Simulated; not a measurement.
# AlH3Cl (doublet): correlated methods under varied settings at distance Al1–H4 along a hydrogen transfer = 1.822 Å

Aim: run AlH3Cl (doublet) at one geometry under a spread of methods and options, and see what each costs and gives.

Method: the settings change from run to run; program: unnamed code, Gaussian basis.

13 further runs of the same task are left out: 9 for a known fault of the program, 1 for a mislabelled method, 1 that didn't finish, 2 set aside as unsound or not needed.

### Step 1. What is computed

The geometry derives from fragments relaxed apart (PBE0/def2-TZVP) and kept rigid, so it is no stationary point. A hydrogen atom is moved between rigid fragments.

5 atoms, charge 0, spin multiplicity 2.

Atoms are counted from 1 here; the program's logs count them from 0.

Bond lengths: Al1–H2 1.586 Å, Al1–H3 1.586 Å, Al1–H4 1.822 Å. Angles: H2–Al1–H3 120.0°, H2–Al1–H4 120.0°, H3–Al1–H4 120.0°.

### Step 2. MRCISD+Q(13,7)/STO-3G

Input file in.yaml:

```yaml
crystal:
  periodic: [false, false, false]
  atoms:
    - {symbol: Al, position_ang: [-2.041720, 0.000000, 0.000000]}
    - {symbol: H, position_ang: [-2.834644, 1.373384, 0.000000]}
    - {symbol: H, position_ang: [-2.834644, -1.373384, 0.000000]}
    - {symbol: H, position_ang: [-0.219720, 0.000000, 0.000000]}
    - {symbol: Cl, position_ang: [1.721280, 0.000000, 0.000000]}
basis:
  gaussian: {orbitals: STO-3G}
magnetization: {spin_polarized: false, initial_magnetization: 1}
correlation: {method: fic_mrcisd_q, electrons: outside_noble_gas, active_space: {window: {electrons: 13, orbitals: 7}, states: [{multiplicity: 2, weights: [1, 0.5]}]}}
```

Started as:

```console
$ dft run in.yaml --threads 1 --pin off --events-out ev --progress --plain --max-ram 2393MiB
```

Output, shortened:

```text
Functional definition: HF
  name "HF"
  cite "Fock, Z. Phys. 61, 126 (1930) doi:10.1007/BF01340294"
  parent pbe
[...]
332 factors; integrals over basis functions are off by at most 4.8e-8 eV
[...]
mean field -18918.05742542 eV, -695.2257872644 hartree, gradient 2.3e-6 eV, S^2 0.750000; 7 other end points of the search recorded, 0 dependent functions left out
reference -18918.05742542 eV, -695.2257872644 hartree; 17, 16 occupied and 4, 5 virtual orbitals, 332 factors
state -18918.05041626 eV, -695.2255296825 hartree
state -18916.89965191 eV, -695.1832398724 hartree
contracted CI cycle   1: correlation 0.00000000 eV, 0.0000000000 hartree, residual 7.28e0 eV
contracted CI cycle   2: correlation -1.58271820 eV, -0.0581638211 hartree, residual 1.56e0 eV
contracted CI cycle   3: correlation -1.65877299 eV, -0.0609587830 hartree, residual 2.75e-1 eV
contracted CI cycle   4: correlation -1.66128183 eV, -0.0610509813 hartree, residual 6.08e-2 eV
contracted CI cycle   5: correlation -1.66139468 eV, -0.0610551284 hartree, residual 1.93e-2 eV
contracted CI cycle   6: correlation -1.66140561 eV, -0.0610555300 hartree, residual 4.70e-3 eV
contracted CI cycle   7: correlation -1.66140623 eV, -0.0610555528 hartree, residual 9.70e-4 eV
state -18918.05041626 eV, -695.2255296825 hartree; corrected -18919.80942076 eV, -695.2901719056 hartree
contracted CI cycle   1: correlation 0.00000000 eV, 0.0000000000 hartree, residual 7.38e0 eV
contracted CI cycle   2: correlation -1.62019793 eV, -0.0595411757 hartree, residual 1.52e0 eV
contracted CI cycle   3: correlation -1.68667018 eV, -0.0619839857 hartree, residual 2.73e-1 eV
contracted CI cycle   4: correlation -1.68908712 eV, -0.0620728069 hartree, residual 6.71e-2 eV
contracted CI cycle   5: correlation -1.68923154 eV, -0.0620781141 hartree, residual 2.10e-2 eV
contracted CI cycle   6: correlation -1.68924386 eV, -0.0620785668 hartree, residual 5.80e-3 eV
contracted CI cycle   7: correlation -1.68924484 eV, -0.0620786029 hartree, residual 1.45e-3 eV
contracted CI cycle   8: correlation -1.68924489 eV, -0.0620786048 hartree, residual 3.84e-4 eV
state -18916.89965191 eV, -695.1832398724 hartree; corrected -18918.68395482 eV, -695.2488117953 hartree
Total energy: -18919.43426545 eV, -695.2763852022 hartree
```

Run time: 1.5 s. Hardware: 1 thread of Arm Neoverse N1, shared host.

From the report: 4 determinants; active occupations (of the averaged states) 2.00, 2.00, 2.00, 2.00, 2.00, 1.67, 1.33.

### Step 3. NEVPT4(SD)(7,4)/STO-3G

Edit in.yaml of step 2 so:

```diff
@@ -11,2 +11,3 @@
 magnetization: {spin_polarized: false, initial_magnetization: 1}
-correlation: {method: fic_mrcisd_q, electrons: outside_noble_gas, active_space: {window: {electrons: 13, orbitals: 7}, states: [{multiplicity: 2, weights: [1, 0.5]}]}}
+correlation: {method: fic_nevpt4_sd, electrons: outside_noble_gas, active_space: {window: {electrons: 7, orbitals: 4}, states: [{multiplicity: 2, weights: [1, 0.5]}], root: 1}}
+accuracy: high
```

The command is unchanged.

Output, shortened:

```text
Functional definition: HF
  name "HF"
  cite "Fock, Z. Phys. 61, 126 (1930) doi:10.1007/BF01340294"
  parent pbe
[...]
336 factors; integrals over basis functions are off by at most 2.8e-8 eV
[...]
mean field -18918.05742543 eV, -695.2257872646 hartree, gradient 1.7e-8 eV, S^2 0.750000; 7 other end points of the search recorded, 0 dependent functions left out
reference -18918.05742543 eV, -695.2257872646 hartree; 17, 16 occupied and 4, 5 virtual orbitals, 336 factors
state -18918.05041627 eV, -695.2255296827 hartree
state -18916.89965191 eV, -695.1832398726 hartree
state -18918.05041627 eV, -695.2255296827 hartree; corrected -18919.66204041 eV, -695.2847557776 hartree
state -18916.89965191 eV, -695.1832398726 hartree; corrected -18918.52305225 eV, -695.2428987347 hartree
WARN: 2 active orbitals are nearly empty or full. The corrections depend on them more than the energy does, and are more stable in an active space without them
Total energy: -18918.52305225 eV, -695.2428987347 hartree
```

It took 0.99 s on 1 thread of Arm Neoverse N1, shared host.

The report marks this result as in doubt.

### Step 4. HF/cc-pVDZ

Input file in.yaml:

```yaml
crystal:
  periodic: [false, false, false]
  atoms:
    - {symbol: Al, position_ang: [-2.041720, 0.000000, 0.000000]}
    - {symbol: H, position_ang: [-2.834644, 1.373384, 0.000000]}
    - {symbol: H, position_ang: [-2.834644, -1.373384, 0.000000]}
    - {symbol: H, position_ang: [-0.219720, 0.000000, 0.000000]}
    - {symbol: Cl, position_ang: [1.721280, 0.000000, 0.000000]}
basis:
  gaussian: {orbitals: cc-pVDZ}
magnetization: {spin_polarized: true, initial_magnetization: 1}
hamiltonian: {xc: hf}
accuracy: high
output: {orbitals: {seedname: orbitals}}
```

Same command.

Output:

```text
Functional definition: HF
  name "HF"
  cite "Fock, Z. Phys. 61, 126 (1930) doi:10.1007/BF01340294"
  parent pbe
  exchange = exact_x
  correlation = 0
1063 factors; integrals over basis functions are off by at most 3.3e-9 eV
mean field evaluation 1: about -19129.9592 eV, gradient 1.2e1 eV
mean field evaluation 2: about -19129.9811 eV, gradient 1.2e1 eV
mean field evaluation 4: about -19131.7877 eV, gradient 2.4e0 eV
mean field evaluation 8: about -19132.0588 eV, gradient 2.0e-1 eV
mean field evaluation 16: about -19132.0602 eV, gradient 2.4e-8 eV
mean field evaluation 32: about -19131.3705 eV, gradient 4.9e0 eV
mean field evaluation 64: about -19131.0911 eV, gradient 4.8e-1 eV
mean field -19132.06022482 eV, -703.0902450858 hartree, gradient 2.4e-8 eV, S^2 0.775760; 4 other end points of the search recorded, 0 dependent functions left out
reference -19132.06022482 eV, -703.0902450858 hartree; 17, 16 occupied and 34, 35 virtual orbitals, 1063 factors
Total energy: -19132.06022482 eV, -703.0902450858 hartree
```

It took 3.4 s on 1 thread of Arm Neoverse N1, shared host.

From the report: ⟨S²⟩ of the determinant 0.776 (pure doublet: 0.75).

### Step 5. CASSCF(1,3)/cc-pVDZ

Edit in.yaml of step 4 so:

```diff
@@ -10,5 +10,4 @@
   gaussian: {orbitals: cc-pVDZ}
-magnetization: {spin_polarized: true, initial_magnetization: 1}
-hamiltonian: {xc: hf}
-accuracy: high
-output: {orbitals: {seedname: orbitals}}
+magnetization: {spin_polarized: false, initial_magnetization: 1}
+correlation: {active_space: {window: {electrons: 1, orbitals: 3}}}
+scf: {lower_state_search: off}
```

Launched as before.

Output:

```text
Functional definition: HF
  name "HF"
  cite "Fock, Z. Phys. 61, 126 (1930) doi:10.1007/BF01340294"
  parent pbe
  exchange = exact_x
  correlation = 0
these checks for a lower state are left out or cut short: stability, starts, cluster_reference, orbital_swaps, neighbouring_geometries, increment
504 factors; integrals over basis functions are off by at most 2.3e-3 eV
mean field evaluation 1: about -19129.7924 eV, gradient 1.5e1 eV
mean field evaluation 2: about -19129.8177 eV, gradient 1.5e1 eV
mean field evaluation 4: about -19131.6928 eV, gradient 2.6e0 eV
mean field evaluation 8: about -19131.8851 eV, gradient 1.7e-1 eV
mean field -19131.88537949 eV, -703.0838196387 hartree, gradient 1.3e-6 eV, S^2 0.750000; 0 other end points of the search recorded, 0 dependent functions left out
reference -19131.88537949 eV, -703.0838196387 hartree; 17, 16 occupied and 34, 35 virtual orbitals, 504 factors
state -19131.88537949 eV, -703.0838196387 hartree
Total energy: -19131.88537949 eV, -703.0838196387 hartree
Checks for a lower state left out: stability, starts, cluster_reference, orbital_swaps, neighbouring_geometries, increment
```

It took 0.66 s on 1 thread of Arm Neoverse N1, shared host.

From the report: 3 determinants; active occupations 1.00, 0.00, 0.00. With so small a space the active step adds no correlation: the energy is the mean field's.

### Step 6. CCSD on UHF/def2-mTZVP

Edit in.yaml of step 5 so:

```diff
@@ -9,5 +9,4 @@
 basis:
-  gaussian: {orbitals: cc-pVDZ}
-magnetization: {spin_polarized: false, initial_magnetization: 1}
-correlation: {active_space: {window: {electrons: 1, orbitals: 3}}}
-scf: {lower_state_search: off}
+  gaussian: {orbitals: def2-mTZVP}
+magnetization: {spin_polarized: true, initial_magnetization: 1}
+correlation: {method: ccsd, electrons: outside_noble_gas, diis_vectors: 2}
```

The command is unchanged.

Output, shortened:

```text
Functional definition: HF
  name "HF"
  cite "Fock, Z. Phys. 61, 126 (1930) doi:10.1007/BF01340294"
  parent pbe
[...]
488 factors; integrals over basis functions are off by at most 5.4e-4 eV
[...]
mean field -19132.12062104 eV, -703.0924646060 hartree, gradient 2.8e-6 eV, S^2 0.774615; 12 other end points of the search recorded, 0 dependent functions left out
determinant -19132.12062104 eV, -703.0924646060 hartree, with singles and doubles -19137.90294717 eV, -703.3049611719 hartree
determinant -19131.14920343 eV, -703.0567656674 hartree, with singles and doubles -19136.78206184 eV, -703.2637693957 hartree
determinant -19131.13898929 eV, -703.0563903045 hartree, with singles and doubles -19136.77246641 eV, -703.2634167701 hartree
10 core orbitals not correlated: weight in the atoms' cores, before any rotation towards them, 1.000 or more for the frozen orbitals, at most 0.000 for the correlated occupied ones
reference -19132.12062104 eV, -703.0924646060 hartree; 7, 6 occupied and 36, 37 virtual orbitals, 488 factors
second order -4.82774620 eV of doubles, -0.00000000 eV of singles
cycle   1  -5.76520016 eV  change   -1.1e-1 eV  update   2.0e-2
[...]
cycle  11  -5.78696874 eV  change    4.0e-6 eV  update   9.8e-6
Total energy: -19137.90758978 eV, -703.3051317848 hartree
```

It took 6.5 s on 1 thread of Arm Neoverse N1, shared host.

From the report: ⟨S²⟩ of the determinant 0.775 (pure doublet: 0.75); correlation -5.7870 eV; T1 0.021; largest double amplitude 0.04.

### Step 7. CCSD on UHF/6-31G

Edit in.yaml of step 6 so:

```diff
@@ -9,4 +9,4 @@
 basis:
-  gaussian: {orbitals: def2-mTZVP}
+  gaussian: {orbitals: 6-31G}
 magnetization: {spin_polarized: true, initial_magnetization: 1}
-correlation: {method: ccsd, electrons: outside_noble_gas, diis_vectors: 2}
+correlation: {method: ccsd, electrons: all}
```

Same command.

Output, shortened:

```text
Functional definition: HF
  name "HF"
  cite "Fock, Z. Phys. 61, 126 (1930) doi:10.1007/BF01340294"
  parent pbe
[...]
374 factors; integrals over basis functions are off by at most 1.7e-4 eV
[...]
mean field -19130.17456491 eV, -703.0209483624 hartree, gradient 2.1e-6 eV, S^2 0.769417; 10 other end points of the search recorded, 0 dependent functions left out
determinant -19130.17456491 eV, -703.0209483624 hartree, with singles and doubles -19133.04883452 eV, -703.1265758222 hartree
determinant -19129.19498875 eV, -702.9849496026 hartree, with singles and doubles -19131.89310071 eV, -703.0841033880 hartree
determinant -19129.18419641 eV, -702.9845529912 hartree, with singles and doubles -19131.88166686 eV, -703.0836832019 hartree
reference -19130.17456491 eV, -703.0209483624 hartree; 17, 16 occupied and 15, 16 virtual orbitals, 374 factors
second order -2.19118017 eV of doubles, -0.00000000 eV of singles
cycle   1  -2.87415704 eV  change    1.1e-4 eV  update   7.5e-4
[...]
cycle   7  -2.87442012 eV  change   -1.3e-5 eV  update   4.8e-6
Total energy: -19133.04898504 eV, -703.1265813537 hartree
```

Wall time 4.3 s (1 thread of Arm Neoverse N1, shared host).

From the report: ⟨S²⟩ of the determinant 0.769 (pure doublet: 0.75); correlation -2.8744 eV; T1 0.011; largest double amplitude 0.04.

### Step 8. CCSD on UHF/cc-pVDZ

Edit in.yaml of step 7 so:

```diff
@@ -9,4 +9,4 @@
 basis:
-  gaussian: {orbitals: 6-31G}
+  gaussian: {orbitals: cc-pVDZ}
 magnetization: {spin_polarized: true, initial_magnetization: 1}
-correlation: {method: ccsd, electrons: all}
+correlation: {method: ccsd, electrons: outside_noble_gas, diis_vectors: 12}
```

Launched as before.

Output, shortened:

```text
Functional definition: HF
  name "HF"
  cite "Fock, Z. Phys. 61, 126 (1930) doi:10.1007/BF01340294"
  parent pbe
[...]
504 factors; integrals over basis functions are off by at most 2.3e-3 eV
[...]
mean field -19132.06015190 eV, -703.0902424062 hartree, gradient 2.3e-6 eV, S^2 0.775759; 12 other end points of the search recorded, 0 dependent functions left out
determinant -19132.06015190 eV, -703.0902424062 hartree, with singles and doubles -19138.52935578 eV, -703.3279812637 hartree
determinant -19131.09343239 eV, -703.0547161193 hartree, with singles and doubles -19137.47507740 eV, -703.2892372479 hartree
determinant -19131.08474063 eV, -703.0543967032 hartree, with singles and doubles -19137.46706168 eV, -703.2889426755 hartree
10 core orbitals not correlated: weight in the atoms' cores, before any rotation towards them, 1.000 or more for the frozen orbitals, at most 0.000 for the correlated occupied ones
reference -19132.06015190 eV, -703.0902424062 hartree; 7, 6 occupied and 34, 35 virtual orbitals, 504 factors
second order -5.37766621 eV of doubles, -0.00000000 eV of singles
cycle   1  -6.46919304 eV  change    1.1e-5 eV  update   1.2e-3
[...]
cycle   8  -6.46990569 eV  change    1.0e-6 eV  update   2.2e-6
Total energy: -19138.53005759 eV, -703.3280070549 hartree
```

It took 7 s on 1 thread of Arm Neoverse N1, shared host.

From the report: ⟨S²⟩ of the determinant 0.776 (pure doublet: 0.75); correlation -6.4699 eV; T1 0.017; largest double amplitude 0.04.

### Step 9. CCSDT(Q)/B on ROHF/STO-3G

Edit in.yaml of step 8 so:

```diff
@@ -9,4 +9,6 @@
 basis:
-  gaussian: {orbitals: cc-pVDZ}
-magnetization: {spin_polarized: true, initial_magnetization: 1}
-correlation: {method: ccsd, electrons: outside_noble_gas, diis_vectors: 12}
+  gaussian: {orbitals: STO-3G}
+magnetization: {spin_polarized: false, initial_magnetization: 1}
+correlation: {method: ccsdt_q_b, electrons: outside_noble_gas}
+accuracy: high
+scf: {lower_state_search: full}
```

The command is unchanged.

Output:

```text
Functional definition: HF
  name "HF"
  cite "Fock, Z. Phys. 61, 126 (1930) doi:10.1007/BF01340294"
  parent pbe
  exchange = exact_x
  correlation = 0
336 factors; integrals over basis functions are off by at most 2.8e-8 eV
mean field evaluation 1: about -18914.8008 eV, gradient 1.4e1 eV
mean field evaluation 2: about -18914.8253 eV, gradient 1.4e1 eV
mean field evaluation 4: about -18917.9878 eV, gradient 1.9e0 eV
mean field evaluation 8: about -18918.0574 eV, gradient 3.4e-4 eV
mean field evaluation 16: about -18917.9657 eV, gradient 1.9e0 eV
mean field evaluation 32: about -18916.9816 eV, gradient 5.5e0 eV
mean field evaluation 64: about -18918.0574 eV, gradient 4.0e-9 eV
mean field evaluation 96: about -18918.0561 eV, gradient 2.3e-1 eV
mean field evaluation 128: about -18918.0574 eV, gradient 8.7e-7 eV
mean field evaluation 160: about -18912.7931 eV, gradient 6.4e-2 eV
mean field evaluation 192: about -18916.9164 eV, gradient 2.0e-3 eV
mean field -18918.05742543 eV, -695.2257872646 hartree, gradient 1.7e-8 eV, S^2 0.750000; 14 other end points of the search recorded, 0 dependent functions left out
mean field evaluation 224: about -18916.9281 eV, gradient 3.0e-1 eV
determinant -18918.05742543 eV, -695.2257872646 hartree, with singles and doubles -18919.75977263 eV, -695.2883473704 hartree
determinant -18916.92365111 eV, -695.1841218270 hartree, with singles and doubles -18918.63274175 eV, -695.2469297493 hartree
determinant -18916.91641344 eV, -695.1838558473 hartree, with singles and doubles -18918.62583044 eV, -695.2466757634 hartree
10 core orbitals not correlated: weight in the atoms' cores, before any rotation towards them, 0.999 or more for the frozen orbitals, at most 0.000 for the correlated occupied ones
reference -18918.05742543 eV, -695.2257872646 hartree; 7, 6 occupied and 4, 5 virtual orbitals, 336 factors
second order -1.08710979 eV of doubles, -0.01559509 eV of singles
cycle   1  -1.46531648 eV  change   -3.6e-1 eV  update   5.9e-2
cycle   2  -1.71177821 eV  change   -2.5e-1 eV  update   2.7e-2
cycle   3  -1.71963325 eV  change   -7.9e-3 eV  update   7.2e-3
cycle   4  -1.72537712 eV  change   -5.7e-3 eV  update   3.5e-3
cycle   5  -1.72603223 eV  change   -6.6e-4 eV  update   1.7e-3
cycle   6  -1.72561886 eV  change    4.1e-4 eV  update   5.3e-4
cycle   7  -1.72590825 eV  change   -2.9e-4 eV  update   2.0e-4
cycle   8  -1.72605029 eV  change   -1.4e-4 eV  update   8.4e-5
cycle   9  -1.72605544 eV  change   -5.1e-6 eV  update   3.5e-5
cycle  10  -1.72604109 eV  change    1.4e-5 eV  update   1.3e-5
cycle  11  -1.72604101 eV  change    7.8e-8 eV  update   4.1e-6
cycle  12  -1.72604014 eV  change    8.7e-7 eV  update   2.1e-6
cycle  13  -1.72604106 eV  change   -9.2e-7 eV  update   1.2e-6
cycle  14  -1.72604139 eV  change   -3.3e-7 eV  update   4.5e-7
cycle  15  -1.72604145 eV  change   -6.1e-8 eV  update   2.1e-7
cycle  16  -1.72604138 eV  change    7.4e-8 eV  update   1.1e-7
cycle  17  -1.72604134 eV  change    4.2e-8 eV  update   5.7e-8
cycle  18  -1.72604133 eV  change    6.4e-9 eV  update   3.4e-8
cycle  19  -1.72604132 eV  change    7.9e-9 eV  update   1.7e-8
cycle  20  -1.72604101 eV  change    3.1e-7 eV  update   8.8e-8
cycle  21  -1.72604086 eV  change    1.5e-7 eV  update   3.9e-8
cycle  22  -1.72604081 eV  change    5.3e-8 eV  update   1.9e-8
cycle  23  -1.72604080 eV  change    1.3e-8 eV  update   8.9e-9
cycle  24  -1.72604079 eV  change    1.7e-9 eV  update   5.0e-9
cycle  25  -1.72604079 eV  change  -2.3e-10 eV  update   2.2e-9
cycle  26  -1.72604079 eV  change  -3.5e-10 eV  update   1.1e-9
perturbative correction -0.00006004 eV, -0.0000022065 hartree
Total energy: -18919.78352627 eV, -695.2892203004 hartree
```

Wall time 6.5 s (1 thread of Arm Neoverse N1, shared host).

From the report: correlation -1.7261 eV; T1 0.014; largest double amplitude 0.07.

### Step 10. The runs in one table

Where basis and cores are those of an earlier UCCSDT(Q)/cc-pVDZ run (-19138.6567 eV), and the state is the same kind, the miss against it is given. † marks a result that the program doubts.

```tsv
level	correlated	functions	energy (eV)	from UCCSDT(Q) (meV)	time
MRCISD+Q(13,7)/STO-3G (mean of several states)	outside noble gas	21	-18919.4343		1.5 s
NEVPT4(SD)(7,4)/STO-3G (excited root 1 of an average) †	outside noble gas	21	-18918.5231		0.99 s
HF/cc-pVDZ		51	-19132.0602	6596.5	3.4 s
CASSCF(1,3)/cc-pVDZ		51	-19131.8854	6771.4	0.66 s
CCSD on UHF/def2-mTZVP	outside noble gas	53	-19137.9076		6.5 s
CCSD on UHF/6-31G	all	32	-19133.0490		4.3 s
CCSD on UHF/cc-pVDZ	outside noble gas	51	-19138.5301	126.7	7 s
CCSDT(Q)/B on ROHF/STO-3G	outside noble gas	21	-18919.7835		6.5 s
```

### Step 11. Outcome

| quantity | value |
| --- | --- |
| runs | 8 |
| quickest | CASSCF(1,3)/cc-pVDZ, 0.66 s |
| slowest | CCSD on UHF/cc-pVDZ, 7 s |

In words: Total energies in different bases, with other cores or another treatment of relativity can't be set against each other. CCSD on UHF/cc-pVDZ took 11 times as long as CASSCF(1,3)/cc-pVDZ; the jobs differ in more than the method. Hartree-Fock, CASSCF and CASCI lack dynamic correlation by design.
